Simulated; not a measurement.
Q: AlCo (CsCl type, space group No. 221) is relaxed with LDA (plane waves, PAW). What lattice parameters of the conventional cell result?

A: a = 2.794 Å.

Measured, for comparison: a (Å) 2.861 [room temperature; as given in arXiv:1910.09660] against 2.794. The calculation is for a static lattice.

Space group Pm-3m (CsCl type). The LDA relaxation kept the symmetry of its start; of distortions, only those at the zone centre were tested. No spin polarisation was allowed.

Potentials: the later of the program's two PAW sets.
